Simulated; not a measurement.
# CHSi (doublet): wave-function methods side by side at distance C2–H3 = 1.209 Å, 6-31G, part 2 of 2

Gaussian basis; 6-31G, core rule «outside noble gas», up to 6 orbitals frozen.

## (13) CASSCF and MRCISD+Q, 9 electrons in 9 orbitals

File in.yaml:

```yaml
crystal:
  periodic: [false, false, false]
  atoms:
    - {symbol: Si, position_ang: [0.000000, 0.000000, 1.524634]}
    - {symbol: C, position_ang: [0.000000, 0.000000, -0.157817]}
    - {symbol: H, position_ang: [0.000000, 0.000000, -1.366817]}
basis:
  gaussian: {orbitals: 6-31G}
magnetization: {spin_polarized: false, initial_magnetization: 1}
correlation: {method: fic_mrcisd_q, electrons: outside_noble_gas, active_space: {window: {electrons: 9, orbitals: 9}, shells: [{species: C, l: s, shell: 2}, {species: C, l: p, shell: 2}, {species: H, l: s, shell: 1}, {species: Si, l: s, shell: 3}, {species: Si, l: p, shell: 3}]}}
```

Command:

```
$ dft run in.yaml --threads 1 --pin off --events-out ev --progress --plain --max-ram 2393MiB
```

The log of the run (excerpt; [...] marks lines left out):

```text
Functional definition: HF
  name "HF"
  cite "Fock, Z. Phys. 61, 126 (1930) doi:10.1007/BF01340294"
  parent pbe
[...]
496 factors; integrals over basis functions are off by at most 8.7e-8 eV
[...]
mean field -8903.02552308 eV, -327.1801532857 hartree, gradient 2.4e-6 eV, S^2 0.750000; 9 other end points of the search recorded, 0 dependent functions left out
reference -8903.02552308 eV, -327.1801532857 hartree; 11, 10 occupied and 13, 14 virtual orbitals, 496 factors
state -8906.11099873 eV, -327.2935424243 hartree
contracted CI cycle   1: correlation 0.00000000 eV, 0.0000000000 hartree, residual 7.09e0 eV
contracted CI cycle   2: correlation -0.98946906 eV, -0.0363623172 hartree, residual 1.64e0 eV
contracted CI cycle   3: correlation -1.03673616 eV, -0.0380993510 hartree, residual 3.90e-1 eV
contracted CI cycle   4: correlation -1.03939614 eV, -0.0381971037 hartree, residual 1.02e-1 eV
contracted CI cycle   5: correlation -1.03958678 eV, -0.0382041094 hartree, residual 2.55e-2 eV
contracted CI cycle   6: correlation -1.03959892 eV, -0.0382045555 hartree, residual 7.06e-3 eV
contracted CI cycle   7: correlation -1.03959980 eV, -0.0382045879 hartree, residual 1.87e-3 eV
contracted CI cycle   8: correlation -1.03959986 eV, -0.0382045901 hartree, residual 4.91e-4 eV
state -8906.11099873 eV, -327.2935424243 hartree; corrected -8907.17644405 eV, -327.3326968179 hartree
Total energy: -8907.17644405 eV, -327.3326968179 hartree
Checks for a lower state left out: starts, orbital_swaps
```

Run time: 4.8 s. Hardware: 1 thread of Arm Neoverse V1, shared host; peak memory 0.32 GiB.

From the report: 3,960 determinants; active occupations 1.98, 1.96, 1.96, 1.90, 0.98, 0.10, 0.05, 0.04, 0.02.

## (14) CASSCF and NEVPT2, 9 electrons in 9 orbitals

File in.yaml:

```yaml
crystal:
  periodic: [false, false, false]
  atoms:
    - {symbol: Si, position_ang: [0.000000, 0.000000, 1.524634]}
    - {symbol: C, position_ang: [0.000000, 0.000000, -0.157817]}
    - {symbol: H, position_ang: [0.000000, 0.000000, -1.366817]}
basis:
  gaussian: {orbitals: 6-31G}
magnetization: {spin_polarized: false, initial_magnetization: 1}
correlation: {method: sc_nevpt2, electrons: outside_noble_gas, active_space: {window: {electrons: 9, orbitals: 9}, shells: [{species: C, l: s, shell: 2}, {species: C, l: p, shell: 2}, {species: H, l: s, shell: 1}, {species: Si, l: s, shell: 3}, {species: Si, l: p, shell: 3}]}}
```

Same command.

The log of the run (excerpt; [...] marks lines left out):

```text
Functional definition: HF
  name "HF"
  cite "Fock, Z. Phys. 61, 126 (1930) doi:10.1007/BF01340294"
  parent pbe
[...]
496 factors; integrals over basis functions are off by at most 8.7e-8 eV
[...]
mean field -8903.02552308 eV, -327.1801532857 hartree, gradient 2.4e-6 eV, S^2 0.750000; 9 other end points of the search recorded, 0 dependent functions left out
reference -8903.02552308 eV, -327.1801532857 hartree; 11, 10 occupied and 13, 14 virtual orbitals, 496 factors
state -8906.11099873 eV, -327.2935424243 hartree
state -8906.11099873 eV, -327.2935424243 hartree; corrected -8906.89862300 eV, -327.3224870827 hartree
Total energy: -8906.89862300 eV, -327.3224870827 hartree
Checks for a lower state left out: starts, orbital_swaps
```

Run time: 3.4 s. Hardware: 1 thread of Arm Neoverse V1, shared host.

From the report: 3,960 determinants; active occupations 1.98, 1.96, 1.96, 1.90, 0.98, 0.10, 0.05, 0.04, 0.02.

## (15) Full CI

File in.yaml:

```yaml
crystal:
  periodic: [false, false, false]
  atoms:
    - {symbol: Si, position_ang: [0.000000, 0.000000, 1.524634]}
    - {symbol: C, position_ang: [0.000000, 0.000000, -0.157817]}
    - {symbol: H, position_ang: [0.000000, 0.000000, -1.366817]}
basis:
  gaussian: {orbitals: 6-31G}
magnetization: {spin_polarized: false, initial_magnetization: 1}
correlation: {method: fci, electrons: outside_noble_gas}
```

The command is unchanged.

The log of the run (excerpt; [...] marks lines left out):

```text
Functional definition: HF
  name "HF"
  cite "Fock, Z. Phys. 61, 126 (1930) doi:10.1007/BF01340294"
  parent pbe
[...]
496 factors; integrals over basis functions are off by at most 8.7e-8 eV
[...]
mean field -8903.02552308 eV, -327.1801532857 hartree, gradient 2.4e-6 eV, S^2 0.750000; 9 other end points of the search recorded, 0 dependent functions left out
[...]
determinant -8903.02552308 eV, -327.1801532857 hartree, with singles and doubles -8907.00177560 eV, -327.3262778707 hartree
determinant -8900.77179749 eV, -327.0973303980 hartree, with singles and doubles -8905.93184413 eV, -327.2869586145 hartree
6 core orbitals not correlated: weight in the atoms' cores, before any rotation towards them, 1.000 or more for the frozen orbitals, at most 0.000 for the correlated occupied ones
reference -8903.02552308 eV, -327.1801532857 hartree; 5, 4 occupied and 13, 14 virtual orbitals, 496 factors
state -8907.19384749 eV, -327.3333363823 hartree
Total energy: -8907.19384749 eV, -327.3333363823 hartree
```

Run time: 1.7 min. Hardware: 1 thread of Arm Neoverse V1, shared host; peak memory 0.86 GiB.

From the report: 6,554,240 determinants, symmetry B2.

## (16) How many determinants matter

Natural occupations of the FCI state about the gap (report; correlated orbitals 1 to 10): 1.972, 1.959, 1.937, 1.884, 0.977, 0.115, 0.053, 0.040, 0.027, 0.009. The count of effectively unpaired electrons, Σ n²(2 − n)², is 1.14; a single determinant of this spin has 1.

## (17) All levels against the top one

The yardstick is full CI for this spin, exact in this basis with these frozen cores. Rows without a time come out of other runs: HF, MP2 and CCSD of CCSD(T), CCSDT of CCSDT(Q), CASSCF and MRCISD of the multireference runs.

Differences are taken before rounding.

```
          method  energy from the lowest RHF (kJ/mol)  from FCI (kJ/mol)     time
             RHF                                  0.0             +402.2         
             UHF                                -27.2             +375.0         
            RMP2                               -328.4              +73.8         
            UMP2                               -283.7             +118.5         
            CISD                               -357.0              +45.2   0.81 s
           RCCSD                               -383.8              +18.4         
           UCCSD                               -385.6              +16.6         
        RCCSD(T)                               -397.9               +4.3    0.9 s
        UCCSD(T)                               -397.1               +5.0    1.7 s
         BCCD(T)                               -397.7               +4.5      1 s
          RCCSDT                               -400.3               +1.9         
          UCCSDT                               -400.5               +1.7         
          CISDTQ                               -399.6               +2.6    7.5 s
       RCCSDT(Q)                               -402.0               +0.2      4 s
       UCCSDT(Q)                               -402.1               +0.1    4.9 s
         RCCSDTQ                               -402.0               +0.2     37 s
     CASSCF pair                                -76.0             +326.2         
     MRCISD pair                               -369.8              +32.4         
   MRCISD+Q pair                               -395.0               +7.2    1.1 s
  CASSCF valence                               -297.7             +104.5         
  NEVPT2 valence                               -373.7              +28.5    3.4 s
  MRCISD valence                               -398.0               +4.2         
MRCISD+Q valence                               -400.5               +1.7    4.8 s
             FCI                               -402.2                  0  1.7 min
```

Among the levels timed on like hardware and quicker than the yardstick, those that no quicker one beats, quickest first: CISD (0.81 s, +45.2 kJ/mol); RCCSD(T) (0.9 s, +4.3 kJ/mol); RCCSDT(Q) (4 s, +0.2 kJ/mol); UCCSDT(Q) (4.9 s, +0.1 kJ/mol).

Not comparable, so not listed: CASSCF and NEVPT2, 3 electrons in 3 orbitals (they don't share determinant, frozen orbitals or solution with the rows shown, or repeat one).

## (18) Outcome

The summary covers parts 1 to 2.

| quantity | value |
| --- | --- |
| FCI below the RHF energy | -4.1684 eV |
| RMP2 from FCI | +73.8 kJ/mol |
| UMP2 from FCI | +118.5 kJ/mol |
| RCCSD from FCI | +18.4 kJ/mol |
| RCCSD(T) from FCI | +4.3 kJ/mol |
| UCCSD(T) from FCI | +5.0 kJ/mol |
| RCCSDT(Q) from FCI | +0.2 kJ/mol |
| UCCSDT(Q) from FCI | +0.1 kJ/mol |
| MRCISD+Q pair from FCI | +7.2 kJ/mol |
| NEVPT2 valence from FCI | +28.5 kJ/mol |
| MRCISD+Q valence from FCI | +1.7 kJ/mol |
| levels within 1 kcal/mol (43 meV) | RCCSDT, UCCSDT, CISDTQ, RCCSDT(Q), UCCSDT(Q), RCCSDTQ, MRCISD valence, MRCISD+Q valence |
| T1 diagnostic | 0.026 |
| effectively unpaired electrons | 1.14 |

**Reading.** RCCSD(T) misses by +4.3 kJ/mol, 1.1 % of the correlation energy. One determinant dominates. Of the multireference levels listed MRCISD+Q valence comes nearest in total energy (+1.7 kJ/mol), which doesn't show that its space is the better one. These misses are within one basis, not against nature; the frozen cores of restricted and unrestricted runs differ, which can shift their rows.

UCCSDT(Q) reaches 0.1 kJ/mol from the reference in 4.9 s, where FCI took 1.7 min; the quickest level in the cost chart, CISD, takes 0.81 s and misses by 45.2 kJ/mol.
